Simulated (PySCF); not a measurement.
**PH3 (phosphine) at wB97X-V/6-31G**

What is the vertical ionisation energy of PH3 (phosphine) at wB97X-V/6-31G? The job is set up through a Python script.

The calculation is run with PySCF 2.14.0.

5 further runs of the same task are left out: 5 set aside as unsound or not needed.

**The experiment to reproduce.**

NIST CCCBDB quotes, for the gas: dipole moment 0.58 D.

The runs below are set against these values where they give the same quantity.

## (1) The system as given

PH3: 4 atoms, total charge 0, spin state singlet. SMILES: `P`. Geometry: relaxed at PBE0-D4/def2-TZVP.

Bond lengths: P1–H2 1.420 Å, P1–H3 1.420 Å, P1–H4 1.420 Å. Angles: H2–P1–H3 93.1°, H2–P1–H4 93.1°, H3–P1–H4 93.1°.

## (2) A single-point energy at wB97X-V/6-31G

Contents of run.py:

```python
from pyscf import gto, dft

mol = gto.M(
    atom=[
    ('P', (0.346000, -0.326500, -0.332800)),
    ('H', (0.630900, -0.034000, 1.027000)),
    ('H', (-1.005500, -0.663000, -0.057200)),
    ('H', (0.028700, 1.023500, -0.636900)),
],
    verbose=4,
    max_memory=1860,
    basis='6-31g',
)

mf = dft.RKS(mol)
mf.xc = 'wb97x-v'
mf.nlcgrids.level = 1
mf.grids.level = 5
mf.conv_tol = 1e-10
mf.kernel()
if not mf.converged:
    mf = mf.newton().run(mf.mo_coeff, mf.mo_occ)

etot = mf.e_tot
print(f'total energy: {etot:.8f} hartree')
```

On the command line:

```
$ OMP_NUM_THREADS=1 python run.py
```

What it wrote:

```text
PySCF version 2.14.0

[INPUT] num. atoms = 4
[INPUT] num. electrons = 18
[INPUT] charge = 0
[INPUT] spin (= nelec alpha-beta = 2S) = 0
[INPUT] symmetry False subgroup None
[INPUT] Mole.unit = angstrom
[INPUT] Symbol           X                Y                Z      unit          X                Y                Z       unit  Magmom
[INPUT]  1 P      0.346000000000  -0.326500000000  -0.332800000000 AA    0.653845239100  -0.616995579670  -0.628900854255 Bohr   0.0
[INPUT]  2 H      0.630900000000  -0.034000000000   1.027000000000 AA    1.192228211988  -0.064250688235   1.940748729928 Bohr   0.0
[INPUT]  3 H     -1.005500000000  -0.663000000000  -0.057200000000 AA   -1.900119618250  -1.252888420587  -0.108092334325 Bohr   0.0
[INPUT]  4 H      0.028700000000   1.023500000000  -0.636900000000 AA    0.054235139775   1.934134688492  -1.203566568735 Bohr   0.0

nuclear repulsion = 17.5426218499292
number of shells = 13
number of NR pGTOs = 58
number of NR cGTOs = 19
basis = 6-31g
ecp = {}

******** <class 'pyscf.dft.rks.RKS'> ********
method = RKS
initial guess = minao
damping factor = 0
level_shift factor = 0
DIIS = <class 'pyscf.scf.diis.CDIIS'>
diis_start_cycle = 1
diis_space = 8
diis_damp = 0
SCF conv_tol = 1e-10
SCF conv_tol_grad = None
SCF max_cycles = 50
direct_scf = True
direct_scf_tol = 1e-13
XC library pyscf.dft.libxc version 7.0.0
    S. Lehtola, C. Steigemann, M. J.T. Oliveira, and M. A.L. Marques.,  SoftwareX 7, 1–5 (2018)
XC functionals = wb97x-v
    N. Mardirossian and M. Head-Gordon.,  Phys. Chem. Chem. Phys. 16, 9904-9924 (2014)
radial grids:
    Treutler-Ahlrichs [JCP 102, 346 (1995); DOI:10.1063/1.469408] (M4) radial grids

becke partition: Becke, JCP 88, 2547 (1988); DOI:10.1063/1.454033
pruning grids: <function nwchem_prune>
grids dens level: 5
symmetrized grids: False
atomic radii adjust function: <function treutler_atomic_radii_adjust>
** Following is NLC and NLC Grids **
NLC functional = wb97x-v
radial grids:
    Treutler-Ahlrichs [JCP 102, 346 (1995); DOI:10.1063/1.469408] (M4) radial grids

becke partition: Becke, JCP 88, 2547 (1988); DOI:10.1063/1.454033
pruning grids: <function nwchem_prune>
grids dens level: 1
symmetrized grids: False
atomic radii adjust function: <function treutler_atomic_radii_adjust>
small_rho_cutoff = 0
Set gradient conv threshold to 1e-05
Initial guess from minao.
tot grids = 114208
tot grids = 13832
init E= -342.805314193992
  HOMO = -0.316587160446449  LUMO = 0.0750308008868237  gap/eV = 10.65647
cycle= 1 E= -343.010564182156  delta_E= -0.205  |g|= 0.114  |ddm|= 1.48
  HOMO = -0.357581153271317  LUMO = 0.126632973705096  gap/eV = 13.17614
cycle= 2 E= -343.01864562891  delta_E= -0.00808  |g|= 0.0299  |ddm|= 0.272
  HOMO = -0.370434316512101  LUMO = 0.126347370659432  gap/eV = 13.51812
cycle= 3 E= -343.018991946945  delta_E= -0.000346  |g|= 0.00804  |ddm|= 0.0702
  HOMO = -0.36658766329632  LUMO = 0.129115672374558  gap/eV = 13.48877
cycle= 4 E= -343.019027927976  delta_E= -3.6e-05  |g|= 0.00174  |ddm|= 0.0239
  HOMO = -0.367223330695378  LUMO = 0.128759135634025  gap/eV = 13.49637
cycle= 5 E= -343.019030057225  delta_E= -2.13e-06  |g|= 0.000235  |ddm|= 0.00707
  HOMO = -0.367250562410699  LUMO = 0.128746780147171  gap/eV = 13.49678
cycle= 6 E= -343.019030127052  delta_E= -6.98e-08  |g|= 4.17e-05  |ddm|= 0.00111
  HOMO = -0.367237213797085  LUMO = 0.12875409161864  gap/eV = 13.49661
cycle= 7 E= -343.019030128802  delta_E= -1.75e-09  |g|= 3.01e-06  |ddm|= 0.000225
  HOMO = -0.367238330300571  LUMO = 0.128753182979653  gap/eV = 13.49662
cycle= 8 E= -343.019030128809  delta_E= -6.99e-12  |g|= 2.39e-07  |ddm|= 2.49e-05
  HOMO = -0.367238319164167  LUMO = 0.128753177421887  gap/eV = 13.49662
Extra cycle  E= -343.019030128809  delta_E= 1.71e-13  |g|= 6.64e-08  |ddm|= 2.02e-06
converged SCF energy = -343.019030128809
total energy: -343.01903013 hartree
```

Wall time 14 s (1 thread of Arm Neoverse N1, shared host); peak memory 0.18 GiB.

## (3) The doublet cation, same level

Contents of run.py:

```python
from pyscf import gto, dft

mol = gto.M(
    atom='''
P      0.653845    -0.616996    -0.628901
H      1.192228    -0.064251     1.940749
H     -1.900120    -1.252888    -0.108092
H      0.054235     1.934135    -1.203567
''',
    verbose=3,
    max_memory=1860,
    unit='bohr',
    spin=1,
    basis='6-31g',
    charge=1,
)

mf = dft.UKS(mol, xc='wb97x-v')
mf.grids.level = 5
mf.conv_tol = 1e-10
mf.nlcgrids.level = 1
mf.kernel()
if not mf.converged:
    mf = mf.newton().run(mf.mo_coeff, mf.mo_occ)

etot = mf.e_tot
print(f'total energy: {etot:.8f} hartree')
```

On the command line:

```
$ OMP_NUM_THREADS=1 python run.py
```

What it wrote:

```text
converged SCF energy = -342.634547052632  <S^2> = 0.75080815  2S+1 = 2.000808
total energy: -342.63454705 hartree
```

It took 17 s on 1 thread of Arm Neoverse N1, shared host; peak memory 0.19 GiB.

## (4) Summary of results

Level: wB97X-V/6-31G.

| quantity | value |
| --- | --- |
| singlet PH3: total energy | -343.01903 Eh |
| singlet PH3: dipole moment | 1.49 D |
| singlet PH3: HOMO energy | -9.99 eV |
| singlet PH3: LUMO energy | 3.50 eV |
| singlet PH3: HOMO–LUMO gap | 13.50 eV |
| doublet cation: total energy | -342.63455 Eh |
| doublet cation: HOMO energy (highest over α and β) | -19.98 eV |
| doublet cation: LUMO energy (lowest over α and β) | -10.97 eV |
| doublet cation: ⟨S²⟩ | 0.751 |
| vertical ionisation energy (to the doublet cation) | 10.462 eV |

**Reading.** The vertical ionisation energy comes to 10.46 eV (1009 kJ/mol). The negative HOMO energy of the first species, 9.99 eV, lies 0.47 eV below that difference. At wB97X-V/6-31G: Experiment gives 0.58 D for the dipole moment (NIST CCCBDB), so the computed value is 0.91 D (156 %) too high. Mulliken charges (doublet cation) run from +0.16 on H2 to +0.53 on P1; they depend strongly on the basis.
